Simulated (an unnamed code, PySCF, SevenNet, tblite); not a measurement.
**Ladder of methods for the lattice constant a of rock-salt MgSe**

Reference value: 5.46 Å (measured, room temperature, no zero-point or thermal correction; as tabulated in Lucero et al. (2012), arXiv:1111.4515).

```json
[
 {"level (code)": "IPEA1-xTB (tblite)", "value (Å)": "5.461"},
 {"level (code)": "SevenNet-l3i5", "value (Å)": "5.508"},
 {"level (code)": "LDA (unnamed code)", "value (Å)": "?"},
 {"level (code)": "PBE (unnamed code)", "value (Å)": "5.508"},
 {"level (code)": "RPBE (unnamed code)", "value (Å)": "5.563"},
 {"level (code)": "PBEsol-D3(BJ) (unnamed code)", "value (Å)": "5.375"},
 {"level (code)": "r²SCAN+rVV10 (unnamed code)", "value (Å)": "?"},
 {"level (code)": "HSE06 (unnamed code)", "value (Å)": "5.465"},
 {"level (code)": "HSE06-D3(BJ) (unnamed code)", "value (Å)": "5.370"},
 {"level (code)": "PBE0 (unnamed code)", "value (Å)": "5.466"},
 {"level (code)": "Hartree–Fock (unnamed code)", "value (Å)": "?"},
 {"level (code)": "MP2 (PySCF)", "value (Å)": "?"}
]
```

### Question
Complete the blanks.

### Answer

- LDA (unnamed code), value (Å): 5.391
- r²SCAN+rVV10 (unnamed code), value (Å): 5.454
- Hartree–Fock (unnamed code), value (Å): 5.572
- MP2 (PySCF), value (Å): 5.426 ± 0.02

Differences against the reference: IPEA1-xTB +0.02 %, SevenNet-l3i5 +0.88 %, LDA -1.26 %, PBE +0.88 %, RPBE +1.89 %, PBEsol-D3(BJ) -1.56 %, r²SCAN+rVV10 -0.11 %, HSE06 +0.09 %, HSE06-D3(BJ) -1.65 %, PBE0 +0.11 %, Hartree–Fock +2.05 %, MP2 -0.62 %.

Leaving aside IPEA1-xTB (doubt noted below): The reference is not for a static lattice or low temperature, so close values are not ranked against it. Off by more than 1.25 %, or 1.75 % on the side where a correction would as a rule narrow the miss (bounds picked here): Hartree–Fock (+2.05 %), RPBE (+1.89 %).

The measured value isn't corrected to a static lattice, so vibrations enter the comparison. A static lattice is as a rule a little smaller than the measured one.  A ± on a computed value is a rough bar: the spread of its extrapolation, a floor set from checks against published values, or a statistical error. IPEA1-xTB: this parameter set was refitted to ionisation energies, not structures. IPEA1-xTB: the run uses a supercell at the zone centre in place of a k mesh. Cutoffs and k meshes differ between the levels. The unnamed code's density-functional and Hartree–Fock values are scalar-relativistic unless marked +SOC, with PAW data made under PBE.

Machine-learned potentials (SevenNet-l3i5) are trained on DFT data: a solid inside that data is no test of them.

Differences are worked out from the printed values.
